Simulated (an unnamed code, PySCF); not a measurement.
Zinc-blende GaAs, lattice constant a

Reference value: 5.64 Å (measured, static lattice: zero-point anharmonic expansion removed; as tabulated in Mejia-Rodriguez and Trickey (2018), arXiv:1807.09216).

Question: What do PBE, PBE-D3(BJ), r²SCAN-D4, MP2, CCSD(T) give, and how far is each from the reference?

Answer: 
```
level (code)            value (Å)  error (%)
-------------------  ------------  ---------
PBE (unnamed code)                5.745      +1.86
PBE-D3(BJ) (unnamed code)         5.676      +0.64
r²SCAN-D4 (unnamed code)          5.643      +0.05
MP2 (PySCF)          5.698 ± 0.02      +1.03
CCSD(T) (PySCF)      5.731 ± 0.02      +1.61
```

Of these levels r²SCAN-D4 (+0.05 %) comes nearest. PBE (+1.86 %) and CCSD(T) (+1.61 %) miss by most, and the bar on CCSD(T) leaves their order open. Within 2 %: PBE, PBE-D3(BJ), r²SCAN-D4, MP2, CCSD(T).

A ± on a computed value is a rough bar: the spread of its extrapolation, a floor set from checks against published values, or a statistical error. The MP2 and CCSD(T) runs use pseudopotentials and leave the Ga 3d shell uncorrelated; the bars don't cover the errors from either, so these misses aren't the methods' alone. Cutoffs differ between the levels. The unnamed code's density-functional and Hartree–Fock values are scalar-relativistic unless marked +SOC, with PAW data made under PBE.

Differences are worked out from the printed values.

The unnamed code is a first-principles code.
